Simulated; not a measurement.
# BNH₃ (doublet): one geometry, many settings at distance B1–N2 = 1.696 Å

Aim: run BNH₃ (doublet) at one geometry under a spread of methods and options, and see what each costs and gives.

Program: an electronic-structure code, Gaussian basis. Level of theory: the settings change from run to run. These are calculated values, not measurements.

23 further runs of the same task are left out: 2 for a mislabelled method, 11 that didn't finish, 10 set aside as unsound or not needed.

## (1) The geometry

The geometry derives from a PBE0/def2-TZVP stationary point (not a proven minimum). One bond is set to the value named and the two fragments are kept rigid.

5 atoms, charge 0, spin multiplicity 2.

Atoms are counted from 1 here; the program's logs count them from 0.

Bond lengths: B1–N2 1.696 Å, B1–H3 1.195 Å, N2–H4 1.011 Å, N2–H5 1.007 Å. Angles: N2–B1–H3 125.1°, B1–N2–H4 123.7°, B1–N2–H5 123.2°, H4–N2–H5 113.1°.

## (2) MRCISD+Q(3,5)/6-31G

Input file in.yaml:

```yaml
crystal:
  periodic: [false, false, false]
  atoms:
    - {symbol: B, position_ang: [0.000000, -0.213120, 0.968851]}
    - {symbol: N, position_ang: [0.000000, 0.092000, -0.699477]}
    - {symbol: H, position_ang: [0.000000, 0.624502, 1.821570]}
    - {symbol: H, position_ang: [0.000000, 1.020319, -1.099689]}
    - {symbol: H, position_ang: [0.000000, -0.637390, -1.393435]}
basis:
  gaussian: {orbitals: 6-31G, fitting: {mean_field: def2-universal-jkfit}}
magnetization: {spin_polarized: false, initial_magnetization: 1}
correlation: {method: fic_mrcisd_q, electrons: outside_noble_gas, active_space: {window: {electrons: 3, orbitals: 5}}}
scf: {lower_state_search: off}
```

The run is started by

```
dft run in.yaml --threads 1 --pin off --events-out ev --progress --plain --max-ram 2393MiB
```

Standard output, shortened:

```text
Functional definition: HF
  name "HF"
  cite "Fock, Z. Phys. 61, 126 (1930) doi:10.1007/BF01340294"
  parent pbe
[...]
206 factors; integrals over basis functions are off by at most 5.0e-2 eV
[...]
mean field -2197.98973674 eV, -80.7746329742 hartree, gradient 2.6e-6 eV, S^2 0.750000; 0 other end points of the search recorded, 0 dependent functions left out
reference -2197.98973674 eV, -80.7746329742 hartree; 8, 7 occupied and 16, 17 virtual orbitals, 206 factors
state -2198.56797565 eV, -80.7958828621 hartree
contracted CI cycle   1: correlation 0.00000000 eV, 0.0000000000 hartree, residual 1.68e1 eV
contracted CI cycle   2: correlation -3.68426123 eV, -0.1353941029 hartree, residual 3.81e0 eV
contracted CI cycle   3: correlation -3.95025127 eV, -0.1451690565 hartree, residual 1.23e0 eV
contracted CI cycle   4: correlation -3.98164895 eV, -0.1463229000 hartree, residual 4.30e-1 eV
contracted CI cycle   5: correlation -3.98609405 eV, -0.1464862545 hartree, residual 1.63e-1 eV
contracted CI cycle   6: correlation -3.98666105 eV, -0.1465070915 hartree, residual 5.72e-2 eV
contracted CI cycle   7: correlation -3.98672166 eV, -0.1465093187 hartree, residual 1.74e-2 eV
contracted CI cycle   8: correlation -3.98672716 eV, -0.1465095209 hartree, residual 4.92e-3 eV
contracted CI cycle   9: correlation -3.98672763 eV, -0.1465095379 hartree, residual 1.59e-3 eV
contracted CI cycle  10: correlation -3.98672767 eV, -0.1465095396 hartree, residual 5.53e-4 eV
state -2198.56797565 eV, -80.7958828621 hartree; corrected -2202.86240352 eV, -80.9537001757 hartree
Total energy: -2202.86240352 eV, -80.9537001757 hartree
Checks for a lower state left out: stability, starts, cluster_reference, orbital_swaps, neighbouring_geometries, increment
```

It took 0.69 s on 1 thread of Intel Xeon Platinum 8259CL at 2.50GHz, shared host.

From the report: 50 determinants; active occupations 1.97, 1.00, 0.02, 0.00, 0.00.

## (3) CCSD/def2-mTZVP

in.yaml, as its differences from that of step 2:

```diff
@@ -9,5 +9,6 @@
 basis:
-  gaussian: {orbitals: 6-31G, fitting: {mean_field: def2-universal-jkfit}}
+  gaussian: {orbitals: def2-mTZVP}
 magnetization: {spin_polarized: false, initial_magnetization: 1}
-correlation: {method: fic_mrcisd_q, electrons: outside_noble_gas, active_space: {window: {electrons: 3, orbitals: 5}}}
-scf: {lower_state_search: off}
+hamiltonian: {xc: {name: PBE0}}
+correlation: {method: ccsd, electrons: outside_noble_gas}
+output: {forces: true}
```

The command is unchanged.

Standard output, shortened:

```text
Functional definition: PBE0
  name "PBE0"
  cite "Adamo & Barone, J. Chem. Phys. 110, 6158 (1999) doi:10.1063/1.478522"
  cite "Perdew, Burke & Ernzerhof, Phys. Rev. Lett. 77, 3865 (1996) doi:10.1103/PhysRevLett.77.3865"
  parent pbe
[...]
439 factors; integrals over basis functions are off by at most 1.2e-3 eV
[...]
mean field -2210.42674951 eV, -81.2316847633 hartree, gradient 4.4e-7 eV, S^2 0.750000; 1 other end points of the search recorded, 0 dependent functions left out
2 core orbitals not correlated: weight in the atoms' cores, before any rotation towards them, 1.000 or more for the frozen orbitals, at most 0.000 for the correlated occupied ones
reference -2199.02932849 eV, -80.8128372663 hartree; 6, 5 occupied and 39, 40 virtual orbitals, 439 factors
second order -6.83228192 eV of doubles, -0.21973524 eV of singles
cycle   1  -6.95949223 eV  change    8.5e-2 eV  update   8.4e-2
[...]
cycle  13  -7.26837909 eV  change   -1.0e-6 eV  update   7.5e-7
[...]
Total energy: -2206.29770758 eV, -81.0799452711 hartree
Atom 0 at     0.000000    -0.213120     0.968851 Å, force    -0.000000     0.860169    -5.947423 eV/Å
Atom 1 at     0.000000     0.092000    -0.699477 Å, force     0.000000    -0.734452     5.904778 eV/Å
Atom 2 at     0.000000     0.624502     1.821570 Å, force     0.000000     0.045933    -0.340250 eV/Å
Atom 3 at     0.000000     1.020319    -1.099689 Å, force     0.000000     0.133746     0.214173 eV/Å
Atom 4 at     0.000000    -0.637390    -1.393435 Å, force    -0.000000    -0.305397     0.168722 eV/Å
Dipole moment:     0.000000     0.139634    -0.206786 e Å
```

Wall time 5.5 s (1 thread of Intel Xeon Platinum 8259CL at 2.50GHz, shared host).

From the report: correlation -7.2684 eV; T1 0.012; largest double amplitude 0.05. The orbitals are Kohn-Sham ones, so correlation energy and T1 don't compare with those on Hartree-Fock orbitals.

## (4) BCCD(T) on UHF/cc-pVDZ

in.yaml, as its differences from that of step 3:

```diff
@@ -9,6 +9,5 @@
 basis:
-  gaussian: {orbitals: def2-mTZVP}
-magnetization: {spin_polarized: false, initial_magnetization: 1}
-hamiltonian: {xc: {name: PBE0}}
-correlation: {method: ccsd, electrons: outside_noble_gas}
-output: {forces: true}
+  gaussian: {orbitals: cc-pVDZ, point_charges: [{charge: -1.00, position_ang: [4.273, 0.022, 0.391]}]}
+magnetization: {spin_polarized: true, initial_magnetization: 1}
+correlation: {method: bccd_t, electrons: all}
+accuracy: high
```

Launched as before.

Standard output, shortened:

```text
Functional definition: HF
  name "HF"
  cite "Fock, Z. Phys. 61, 126 (1930) doi:10.1007/BF01340294"
  parent pbe
[...]
943 factors; integrals over basis functions are off by at most 3.5e-9 eV
[...]
mean field -2198.90618486 eV, -80.8083118215 hartree, gradient 2.1e-8 eV, S^2 0.755677; 1 other end points of the search recorded, 0 dependent functions left out
determinant -2198.90618486 eV, -80.8083118215 hartree, with singles and doubles -2206.27020451 eV, -81.0789345520 hartree
determinant -2195.94185304 eV, -80.6993746363 hartree, with singles and doubles -2203.31727921 eV, -80.9704165491 hartree
reference -2198.90618486 eV, -80.8083118215 hartree; 8, 7 occupied and 35, 36 virtual orbitals, 943 factors
second order -6.69747641 eV of doubles, -0.00000000 eV of singles
cycle   1  -7.33644451 eV  change    2.8e-2 eV  update   1.4e-2
[...]
cycle  25  -7.33973545 eV  change  -3.0e-10 eV  update   1.5e-9
perturbative correction -0.24804608 eV, -0.0091155254 hartree
Total energy: -2206.49396640 eV, -81.0871576498 hartree
```

Wall time 7.5 s (1 thread of Intel Xeon Platinum 8259CL at 2.50GHz, shared host); peak memory 0.27 GiB.

From the report: ⟨S²⟩ of the determinant 0.756 (pure doublet: 0.75); correlation -7.5878 eV; largest double amplitude 0.06.

## (5) CCSD/6-31G*

in.yaml, as its differences from that of step 4:

```diff
@@ -9,5 +9,5 @@
 basis:
-  gaussian: {orbitals: cc-pVDZ, point_charges: [{charge: -1.00, position_ang: [4.273, 0.022, 0.391]}]}
+  gaussian: {orbitals: "6-31G*"}
 magnetization: {spin_polarized: true, initial_magnetization: 1}
-correlation: {method: bccd_t, electrons: all}
-accuracy: high
+hamiltonian: {xc: {name: B3LYP}}
+correlation: {method: ccsd, electrons: valence, diis_vectors: 2}
```

The command is unchanged.

Standard output, shortened:

```text
Functional definition: B3LYP
  name "B3LYP"
  cite "Stephens, Devlin, Chabalowski & Frisch, J. Phys. Chem. 98, 11623 (1994) doi:10.1021/j100096a001"
  cite "Becke, Phys. Rev. A 38, 3098 (1988) doi:10.1103/PhysRevA.38.3098"
  cite "Lee, Yang & Parr, Phys. Rev. B 37, 785 (1988) doi:10.1103/PhysRevB.37.785"
  cite "Vosko, Wilk & Nusair, Can. J. Phys. 58, 1200 (1980) doi:10.1139/p80-159"
[...]
374 factors; integrals over basis functions are off by at most 7.8e-4 eV
[...]
mean field -2212.64932990 eV, -81.3133630861 hartree, gradient 5.3e-6 eV, S^2 0.753832; 1 other end points of the search recorded, 0 dependent functions left out
2 core orbitals not correlated: weight in the atoms' cores, before any rotation towards them, 1.000 or more for the frozen orbitals, at most 0.000 for the correlated occupied ones
reference -2198.23478522 eV, -80.7836383399 hartree; 6, 5 occupied and 28, 29 virtual orbitals, 374 factors
second order -6.50209571 eV of doubles, -0.23158575 eV of singles
cycle   1  -6.71184891 eV  change    1.2e-2 eV  update   8.3e-2
[...]
cycle  14  -7.00157382 eV  change   -3.5e-6 eV  update   7.9e-6
Total energy: -2205.23635904 eV, -81.0409414319 hartree
```

Run time: 1.8 s. Hardware: 1 thread of Intel Xeon Platinum 8259CL at 2.50GHz, shared host.

From the report: ⟨S²⟩ of the determinant 0.754 (pure doublet: 0.75); correlation -7.0016 eV; T1 0.009; largest double amplitude 0.06. The orbitals are Kohn-Sham ones, so correlation energy and T1 don't compare with those on Hartree-Fock orbitals.

## (6) CCSD/6-31G*

in.yaml, as its differences from that of step 5:

```diff
@@ -10,4 +10,5 @@
   gaussian: {orbitals: "6-31G*"}
-magnetization: {spin_polarized: true, initial_magnetization: 1}
-hamiltonian: {xc: {name: B3LYP}}
-correlation: {method: ccsd, electrons: valence, diis_vectors: 2}
+magnetization: {spin_polarized: false, initial_magnetization: 1}
+hamiltonian: {xc: {name: PBE0}}
+correlation: {method: ccsd, electrons: valence}
+output: {forces: true}
```

The command is unchanged.

Standard output, shortened:

```text
Functional definition: PBE0
  name "PBE0"
  cite "Adamo & Barone, J. Chem. Phys. 110, 6158 (1999) doi:10.1063/1.478522"
  cite "Perdew, Burke & Ernzerhof, Phys. Rev. Lett. 77, 3865 (1996) doi:10.1103/PhysRevLett.77.3865"
  parent pbe
[...]
374 factors; integrals over basis functions are off by at most 7.8e-4 eV
[...]
mean field -2209.61313668 eV, -81.2017850433 hartree, gradient 3.1e-6 eV, S^2 0.750000; 0 other end points of the search recorded, 0 dependent functions left out
[...]
2 core orbitals not correlated: weight in the atoms' cores, before any rotation towards them, 1.000 or more for the frozen orbitals, at most 0.000 for the correlated occupied ones
reference -2198.28138800 eV, -80.7853509604 hartree; 6, 5 occupied and 28, 29 virtual orbitals, 374 factors
second order -6.46613902 eV of doubles, -0.19308700 eV of singles
cycle   1  -6.67899215 eV  change   -2.7e-2 eV  update   8.4e-2
[...]
cycle  13  -6.97004541 eV  change   -6.7e-7 eV  update   1.0e-6
[...]
Total energy: -2205.25143341 eV, -81.0414954047 hartree
Atom 0 at     0.000000    -0.213120     0.968851 Å, force     0.000000     0.699392    -6.158757 eV/Å
Atom 1 at     0.000000     0.092000    -0.699477 Å, force     0.000000    -0.731996     6.018213 eV/Å
Atom 2 at     0.000000     0.624502     1.821570 Å, force    -0.000000     0.206412    -0.200812 eV/Å
Atom 3 at     0.000000     1.020319    -1.099689 Å, force     0.000000     0.166310     0.201129 eV/Å
Atom 4 at     0.000000    -0.637390    -1.393435 Å, force    -0.000000    -0.340119     0.140226 eV/Å
Dipole moment:    -0.000000     0.113216    -0.233899 e Å
```

Run time: 3.2 s. Hardware: 1 thread of Intel Xeon Platinum 8259CL at 2.50GHz, shared host.

From the report: correlation -6.9700 eV; T1 0.012; largest double amplitude 0.06. The orbitals are Kohn-Sham ones, so correlation energy and T1 don't compare with those on Hartree-Fock orbitals.

## (7) BCCD on UHF/cc-pVDZ

in.yaml, as its differences from that of step 6:

```diff
@@ -9,6 +9,5 @@
 basis:
-  gaussian: {orbitals: "6-31G*"}
-magnetization: {spin_polarized: false, initial_magnetization: 1}
-hamiltonian: {xc: {name: PBE0}}
-correlation: {method: ccsd, electrons: valence}
-output: {forces: true}
+  gaussian: {orbitals: cc-pVDZ}
+magnetization: {spin_polarized: true, initial_magnetization: 1}
+correlation: {method: bccd, electrons: outside_noble_gas}
+scf: {omitted_lower_state_checks: [cluster_reference]}
```

Same command.

Standard output, shortened:

```text
Functional definition: HF
  name "HF"
  cite "Fock, Z. Phys. 61, 126 (1930) doi:10.1007/BF01340294"
  parent pbe
[...]
397 factors; integrals over basis functions are off by at most 1.4e-3 eV
[...]
mean field -2198.92020251 eV, -80.8088269605 hartree, gradient 1.2e-6 eV, S^2 0.756433; 0 other end points of the search recorded, 0 dependent functions left out
2 core orbitals not correlated: weight in the atoms' cores, before any rotation towards them, 1.000 or more for the frozen orbitals, at most 0.000 for the correlated occupied ones
reference -2198.92020251 eV, -80.8088269605 hartree; 6, 5 occupied and 35, 36 virtual orbitals, 397 factors
second order -6.60462290 eV of doubles, -0.00000000 eV of singles
cycle   1  -6.98009938 eV  change   -3.8e-1 eV  update   7.9e-2
[...]
cycle  13  -7.25203777 eV  change   -6.5e-6 eV  update   7.5e-6
Total energy: -2206.17224028 eV, -81.0753344331 hartree
Checks for a lower state left out: cluster_reference
```

It took 1.4 s on 1 thread of Intel Xeon Platinum 8259CL at 2.50GHz, shared host.

From the report: ⟨S²⟩ of the determinant 0.756 (pure doublet: 0.75); correlation -7.2520 eV; largest double amplitude 0.06.

## (8) NEVPT4(SD)(1,2)/STO-3G

in.yaml, as its differences from that of step 7:

```diff
@@ -9,5 +9,4 @@
 basis:
-  gaussian: {orbitals: cc-pVDZ}
-magnetization: {spin_polarized: true, initial_magnetization: 1}
-correlation: {method: bccd, electrons: outside_noble_gas}
-scf: {omitted_lower_state_checks: [cluster_reference]}
+  gaussian: {orbitals: STO-3G}
+magnetization: {spin_polarized: false, initial_magnetization: 1}
+correlation: {method: fic_nevpt4_sd, electrons: all, active_space: {window: {electrons: 1, orbitals: 2}}}
```

Launched as before.

Standard output:

```text
Functional definition: HF
  name "HF"
  cite "Fock, Z. Phys. 61, 126 (1930) doi:10.1007/BF01340294"
  parent pbe
  exchange = exact_x
  correlation = 0
168 factors; integrals over basis functions are off by at most 9.5e-5 eV
mean field evaluation 1: about -2167.8342 eV, gradient 1.7e1 eV
mean field evaluation 2: about -2167.8797 eV, gradient 1.7e1 eV
mean field evaluation 4: about -2169.6940 eV, gradient 1.5e0 eV
mean field evaluation 8: about -2169.7141 eV, gradient 4.2e-2 eV
mean field -2169.71413138 eV, -79.7355236431 hartree, gradient 2.1e-6 eV, S^2 0.750000; 0 other end points of the search recorded, 0 dependent functions left out
reference -2169.71413138 eV, -79.7355236431 hartree; 8, 7 occupied and 5, 6 virtual orbitals, 168 factors
state -2169.71413138 eV, -79.7355236431 hartree
state -2169.71413138 eV, -79.7355236431 hartree; corrected -2172.49262038 eV, -79.8376312305 hartree
WARN: 1 active orbitals are nearly empty or full. The corrections depend on them more than the energy does, and are more stable in an active space without them
Total energy: -2172.49262038 eV, -79.8376312305 hartree
```

Wall time 0.3 s (1 thread of Intel Xeon Platinum 8259CL at 2.50GHz, shared host).

From the report: 1 determinant; active occupations 1.00, 0.00. The report marks this result as in doubt.

## (9) CCSD(T) on ROHF/cc-pVDZ

in.yaml, as its differences from that of step 8:

```diff
@@ -9,4 +9,5 @@
 basis:
-  gaussian: {orbitals: STO-3G}
+  gaussian: {orbitals: cc-pVDZ}
 magnetization: {spin_polarized: false, initial_magnetization: 1}
-correlation: {method: fic_nevpt4_sd, electrons: all, active_space: {window: {electrons: 1, orbitals: 2}}}
+correlation: {method: ccsd_t, electrons: valence, diis_vectors: 2}
+output: {forces: true}
```

Launched as before.

Standard output, shortened:

```text
Functional definition: HF
  name "HF"
  cite "Fock, Z. Phys. 61, 126 (1930) doi:10.1007/BF01340294"
  parent pbe
[...]
397 factors; integrals over basis functions are off by at most 1.4e-3 eV
[...]
mean field -2198.88750090 eV, -80.8076251984 hartree, gradient 1.8e-6 eV, S^2 0.750000; 1 other end points of the search recorded, 0 dependent functions left out
[...]
determinant -2198.88750090 eV, -80.8076251984 hartree, with singles and doubles -2206.19671396 eV, -81.0762338240 hartree
determinant -2195.96983468 eV, -80.7004029426 hartree, with singles and doubles -2203.40607589 eV, -80.9736797666 hartree
2 core orbitals not correlated: weight in the atoms' cores, before any rotation towards them, 1.000 or more for the frozen orbitals, at most 0.000 for the correlated occupied ones
reference -2198.88750090 eV, -80.8076251984 hartree; 6, 5 occupied and 35, 36 virtual orbitals, 397 factors
second order -6.60548129 eV of doubles, -0.01986497 eV of singles
cycle   1  -7.30911403 eV  change    9.9e-5 eV  update   1.1e-3
[...]
cycle  11  -7.30926851 eV  change    2.1e-6 eV  update   9.9e-7
perturbative correction -0.22591587 eV, -0.0083022552 hartree
[...]
Total energy: -2206.42268527 eV, -81.0845381168 hartree
Atom 0 at     0.000000    -0.213120     0.968851 Å, force    -0.000000     0.452800    -6.074690 eV/Å
Atom 1 at     0.000000     0.092000    -0.699477 Å, force     0.000000    -0.760539     6.020663 eV/Å
Atom 2 at     0.000000     0.624502     1.821570 Å, force     0.000000     0.414302     0.045615 eV/Å
Atom 3 at     0.000000     1.020319    -1.099689 Å, force     0.000000     0.418009     0.075387 eV/Å
Atom 4 at     0.000000    -0.637390    -1.393435 Å, force     0.000000    -0.524572    -0.066975 eV/Å
Dipole moment:    -0.000000     0.143414    -0.301313 e Å
```

Wall time 4.2 s (1 thread of Intel Xeon Platinum 8259CL at 2.50GHz, shared host).

From the report: correlation -7.5352 eV; T1 0.028; largest double amplitude 0.06.

## (10) MP2 on UHF/6-31G

in.yaml, as its differences from that of step 9:

```diff
@@ -9,5 +9,6 @@
 basis:
-  gaussian: {orbitals: cc-pVDZ}
-magnetization: {spin_polarized: false, initial_magnetization: 1}
-correlation: {method: ccsd_t, electrons: valence, diis_vectors: 2}
+  gaussian: {orbitals: 6-31G}
+magnetization: {spin_polarized: true, initial_magnetization: 1}
+hamiltonian: {pseudopotentials: {relativity: scalar}}
+correlation: {method: mp2, electrons: outside_noble_gas}
 output: {forces: true}
```

Launched as before.

Standard output, shortened:

```text
Functional definition: HF
  name "HF"
  cite "Fock, Z. Phys. 61, 126 (1930) doi:10.1007/BF01340294"
  parent pbe
[...]
354 factors; integrals over basis functions are off by at most 2.7e-4 eV
[...]
mean field -2198.92834293 eV, -80.8091261157 hartree, gradient 9.7e-6 eV, S^2 0.756623; 0 other end points of the search recorded, 0 dependent functions left out
2 core orbitals not correlated: weight in the atoms' cores, before any rotation towards them, 1.000 or more for the frozen orbitals, at most 0.000 for the correlated occupied ones
reference -2198.92834293 eV, -80.8091261157 hartree; 6, 5 occupied and 16, 17 virtual orbitals, 354 factors
second order -4.22647305 eV of doubles, -0.00000000 eV of singles
[...]
Total energy: -2203.15481598 eV, -80.9644461353 hartree
Relativity: scalar
Atom 0 at     0.000000    -0.213120     0.968851 Å, force    -0.000000     0.598525    -5.766295 eV/Å
Atom 1 at     0.000000     0.092000    -0.699477 Å, force     0.000000    -0.629285     5.497446 eV/Å
Atom 2 at     0.000000     0.624502     1.821570 Å, force    -0.000000     0.224812    -0.180789 eV/Å
Atom 3 at     0.000000     1.020319    -1.099689 Å, force    -0.000000     0.289324     0.271321 eV/Å
Atom 4 at     0.000000    -0.637390    -1.393435 Å, force     0.000000    -0.483377     0.178317 eV/Å
Dipole moment:     0.000000     0.103347    -0.257254 e Å
```

Run time: 0.36 s. Hardware: 1 thread of Intel Xeon Platinum 8259CL at 2.50GHz, shared host.

From the report: ⟨S²⟩ of the determinant 0.757 (pure doublet: 0.75).

## (11) The runs in one table

Where basis and cores are those of an earlier UCCSDT(Q)/cc-pVDZ run (-2206.4705 eV), and the state is the same kind, the miss against it is given. † marks a result that the program doubts.

```csv
level,correlated,functions,energy (eV),from UCCSDT(Q) (meV),time
"MRCISD+Q(3,5)/6-31G",outside noble gas,24,-2202.8624,,0.69 s
CCSD/def2-mTZVP (on PBE0 orbitals),outside noble gas,47,-2206.2977,,5.5 s
BCCD(T) on UHF/cc-pVDZ (beside a point charge),all,43,-2206.4940,,7.5 s
CCSD/6-31G* (on B3LYP orbitals),valence,36,-2205.2364,,1.8 s
CCSD/6-31G* (on PBE0 orbitals),valence,36,-2205.2514,,3.2 s
BCCD on UHF/cc-pVDZ,outside noble gas,43,-2206.1722,298.3,1.4 s
"NEVPT4(SD)(1,2)/STO-3G †",all,13,-2172.4926,,0.3 s
CCSD(T) on ROHF/cc-pVDZ,valence,43,-2206.4227,47.8,4.2 s
MP2 on UHF/6-31G (relativity set),outside noble gas,24,-2203.1548,,0.36 s
```

## (12) Outcome

| quantity | value |
| --- | --- |
| runs | 9 |
| quickest | NEVPT4(SD)(1,2)/STO-3G †, 0.3 s |
| slowest | BCCD(T) on UHF/cc-pVDZ (beside a point charge), 7.5 s |

Total energies in different bases, with other cores or another treatment of relativity can't be set against each other. BCCD(T) on UHF/cc-pVDZ (beside a point charge) took 25 times as long as NEVPT4(SD)(1,2)/STO-3G †; the jobs differ in more than the method. Among the correlated runs with a miss given, it spans +48 to +298 meV.
